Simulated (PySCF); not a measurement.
# UM06-2X/aug-cc-pVDZ run of NO (nitric oxide)

Wanted: a geometry optimisation of NO (nitric oxide). 

The calculation is run with PySCF 2.14.0.

2 further runs of the same task are left out: 2 that didn't finish.

**Measured values to compare with.**

From NIST CCCBDB, for the gas: dipole moment 0.15 D.

The runs below are set against these values where they give the same quantity.

## 1. The structure to begin with

NO: 2 atoms, total charge 0, spin state doublet. As SMILES, `[N]=O`. Geometry: relaxed at PBE0-D4/def2-TZVP. The run starts from this shape.

Bond lengths: N1–O2 1.140 Å.

## 2. A geometry optimisation at UM06-2X/aug-cc-pVDZ

The input, job.py:

```python
# [N]=O
from pyscf import gto, dft
from pyscf.geomopt.geometric_solver import kernel as optimise

mol = gto.Mole()
mol.atom = [
    ('N', (-0.483620, 0.177030, -0.243990)),
    ('O', (0.483620, -0.177030, 0.243990)),
]
mol.basis = 'aug-cc-pvdz'
mol.spin = 1
mol.max_memory = 1860
mol.verbose = 3
mol.charge = 0
mol.build()

ks = dft.UKS(mol)
ks.xc = 'm06-2x'
ks.conv_tol = 1e-10
ks.grids.level = 2
converged, mol_eq = optimise(ks, maxsteps=60, convergence_set='GAU_TIGHT')
print('converged:', converged)
print(mol_eq.tostring())

ks.reset(mol_eq)
mol = mol_eq
ks.kernel()
if not ks.converged:
    ks = ks.newton().run(ks.mo_coeff, ks.mo_occ)
etot = ks.e_tot
print('Final energy', etot)
```

Command:

```sh
$ OMP_NUM_THREADS=1 python job.py
```

The log of the run:

```text
convergence_set           GAU_TIGHT
maxiter                   60
----------------------------------------------------------
Custom engine selected.
Bonds will be generated from interatomic distances less than 1.20 times sum of covalent radii
6 internal coordinates being used (instead of 6 Cartesians)
Internal coordinate system (atoms numbered from 1):
Distance 1-2
Translation-X 1-2
Translation-Y 1-2
Translation-Z 1-2
Rotation-A 1-2
Rotation-B 1-2
Rotation-C 1-2
> ===== Optimization Info: ====
> Job type: Energy minimization
> Maximum number of optimization cycles: 60
> Initial / maximum trust radius (Angstrom): 0.100 / 0.300
> Convergence Criteria:
> Will converge when all 5 criteria are reached:
>  |Delta-E| < 1.00e-06
>  RMS-Grad  < 1.00e-05
>  Max-Grad  < 1.50e-05
>  RMS-Disp  < 4.00e-05
>  Max-Disp  < 6.00e-05
> === End Optimization Info ===

[... 15 lines left out ...]
Step    0 : Gradient = 9.555e-03/9.635e-03 (rms/max) Energy = -129.8664981197
[... 37 lines left out ...]
converged SCF energy = -129.866532593149  <S^2> = 0.75412734  2S+1 = 2.0041231
[... 45 lines left out ...]
converged SCF energy = -129.866532630164  <S^2> = 0.75412886  2S+1 = 2.0041246
[... 44 lines left out ...]
converged SCF energy = -129.866533298238  <S^2> = 0.75412354  2S+1 = 2.0041193
[... 38 lines left out ...]
Converged! =D
[... 1 line left out ...]
converged: True
N          -0.46199876        0.16679700       -0.23981448
O           0.50580569       -0.19292559        0.25243590

WARN: HOMO -0.101785702449269 >= LUMO -0.10178570244927

converged SCF energy = -129.866533476199  <S^2> = 0.75411931  2S+1 = 2.0041151
Final energy -129.86653347619892
```

It took 29 s on 1 thread of Arm Neoverse V1, shared host; peak memory 0.27 GiB.

Steps, from the record of the run:

| step | energy from the first frame kept (eV) | largest force (eV/Å) |
| --- | --- | --- |
| 0 | 0.0000 | 0.4955 |
| 1 | -0.0009 | 0.0674 |
| 2 | -0.0010 | 0.0122 |
| 3 | -0.0009 | 0.0636 |
| 4 | -0.0009 | 0.0893 |
| 5 | -0.0009 | 0.0773 |
| 6 | -0.0009 | 0.0713 |
| 7 | -0.0009 | 0.0628 |
| 8 | -0.0010 | 0.0508 |
| 9 | -0.0010 | 0.0337 |
| 10 | -0.0010 | 0.0094 |
| 11 | -0.0010 | 0.0058 |

After the run. Bond lengths: N1–O2 1.144 Å.

## 3. Summary of results

At UM06-2X/aug-cc-pVDZ:

```
                          quantity          value
           total energy at the end  -129.86653 Eh
                     dipole moment         0.12 D
HOMO energy (highest over α and β)       -7.87 eV
 LUMO energy (lowest over α and β)       -1.39 eV
                       bond length        1.144 Å
                              ⟨S²⟩          0.754
```

What this shows: At the final geometry: Bond lengths: N1–O2 1.144 Å. The optimisation took 11 steps and changed the energy by -0.001 eV. The measured dipole moment is 0.15 D (NIST CCCBDB); the computed value is 0.03 D (21 %) too low.
